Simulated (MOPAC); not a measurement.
A run for MOPAC: PM6 on NH3 (SMILES N).

```
PM6 1SCF PRECISE CHARGE=0 THREADS=1
H3N

N      0.53122399 1    -0.74494698 1     3.07073120 1
H      1.38666430 1    -0.19615997 1     3.02316728 1
H      0.07825889 1    -0.56167718 1     3.96121358 1
H      0.76564514 1    -1.72999248 1     3.01548682 1
```

The log:

```
*******************************************************************************
 **                                                                           **
 **                              MOPAC v23.2.5                                **
 **                                                                           **
 *******************************************************************************
 ** MOPAC's Digital Object Identifier: https://doi.org/10.5281/zenodo.6511958 **
 **                                                                           **
 ** Please cite the open-source release paper for use of this MOPAC version:  **
 ** J. E. Moussa and J. J. P. Stewart (2026)                                  **
 ** MOPAC: An open-source semiempirical molecular orbital program             **
 ** J. Open Source Softw., 11(119), 8025, https://doi.org/10.21105/joss.08025 **
 *******************************************************************************

                              PM6 CALCULATION RESULTS

 *******************************************************************************
 *  PM6        - The PM6 Hamiltonian to be used
 *
 *
 *
 *                 CHARGE ON SYSTEM = 0
 *
 *
 *
 *  PRECISE    - TIGHTER CRITERIA TO BE USED
 *  1SCF       - DO 1 SCF AND THEN STOP
 *  THREADS=1  - MULTI-THREADING NOT USED
 *  T=         - A TIME OF 172800.0 SECONDS REQUESTED
 *  DUMP=N     - RESTART FILE WRITTEN EVERY 7200.0 SECONDS REQUESTED
 *******************************************************************************
PM6 1SCF PRECISE CHARGE=0 THREADS=1
 H3N

   ATOM   CHEMICAL          X               Y               Z
  NUMBER   SYMBOL      (ANGSTROMS)     (ANGSTROMS)     (ANGSTROMS)

     1       N          0.53122399  *  -0.74494698  *   3.07073120  *
     2       H          1.38666430  *  -0.19615997  *   3.02316728  *
     3       H          0.07825889  *  -0.56167718  *   3.96121358  *
     4       H          0.76564514  *  -1.72999248  *   3.01548682  *



          CARTESIAN COORDINATES

    NO.       ATOM           X           Y           Z

     1         N          0.5312     -0.7449      3.0707
     2         H          1.3867     -0.1962      3.0232
     3         H          0.0783     -0.5617      3.9612
     4         H          0.7656     -1.7300      3.0155

 General Reference for PM6:
 "Optimization of Parameters for Semiempirical Methods V: Modification of NDDO Approximations
 and Application to 70 Elements", J. J. P. Stewart, J. Mol. Mod., 13, 1173-1213 (2007)
 URL: https://link.springer.com/article/10.1007/s00894-007-0233-4

           Empirical Formula: H3 N  =     4 atoms



      MOLECULAR POINT GROUP   :   C3v


      RHF CALCULATION, NO. OF DOUBLY OCCUPIED LEVELS = 4


 -------------------------------------------------------------------------------
 PM6 1SCF PRECISE CHARGE=0 THREADS=1
 H3N



     1SCF WAS SPECIFIED, SO BFGS WAS NOT USED
     SCF FIELD WAS ACHIEVED


                              PM6 CALCULATION
                                                       MOPAC v23.2.5 Linux




          FINAL HEAT OF FORMATION =         -2.93398 KCAL/MOL =     -12.27577 KJ/MOL


          COSMO AREA              =         48.14 SQUARE ANGSTROMS
          COSMO VOLUME            =         29.87 CUBIC ANGSTROMS

          IONIZATION POTENTIAL    =         10.002735 EV
          HOMO LUMO ENERGIES (EV) =        -10.003  4.284
          NO. OF FILLED LEVELS    =          4
          MOLECULAR WEIGHT        =         17.0304         POINT GROUP:  C3v

          MOLECULAR DIMENSIONS (Angstroms)

            Atom       Atom       Distance
            H     4    H     2     1.65480
            H     3    H     2     1.42971
            H     2    N     1     0.34801


          SCF CALCULATIONS        =          1





   ATOM   CHEMICAL          X               Y               Z
  NUMBER   SYMBOL      (ANGSTROMS)     (ANGSTROMS)     (ANGSTROMS)

     1       N          0.53122399  *  -0.74494698  *   3.07073120  *
     2       H          1.38666430  *  -0.19615997  *   3.02316728  *
     3       H          0.07825889  *  -0.56167718  *   3.96121358  *
     4       H          0.76564514  *  -1.72999248  *   3.01548682  *

                             CARTESIAN COORDINATES

   1    N        0.531223990    -0.744946980     3.070731200
   2    H        1.386664300    -0.196159970     3.023167280
   3    H        0.078258890    -0.561677180     3.961213580
   4    H        0.765645140    -1.729992480     3.015486820


           Empirical Formula: H3 N  =     4 atoms



      MOLECULAR POINT GROUP   :   C3v


                  EIGENVALUES
 -30.74843 -16.15951 -16.11350 -10.00274   4.28405   6.80538   6.83914


              NET ATOMIC CHARGES AND DIPOLE CONTRIBUTIONS

  ATOM NO.   TYPE          CHARGE      No. of ELECS.   s-Pop       p-Pop
    1          N          -0.614093        5.6141     1.58207     4.03203
    2          H           0.204725        0.7953     0.79527
    3          H           0.204383        0.7956     0.79562
    4          H           0.204985        0.7950     0.79502
 DIPOLE           X         Y         Z       TOTAL
 POINT-CHG.     0.627    -0.250     0.773     1.027
 HYBRID         0.717    -0.294     0.887     1.178
 SUM            1.344    -0.544     1.660     2.204


          ATOMIC ORBITAL ELECTRON POPULATIONS

     Atom    s        px        py        pz
    1  N   1.58207   1.36440   1.20200   1.46562
    2  H   0.79527
    3  H   0.79562
    4  H   0.79502

 **********************
 *                    *
 * JOB ENDED NORMALLY *
 *                    *
 **********************




 == MOPAC DONE ==
```

The run finished.

Cost: around 0.05 core-seconds (rough).
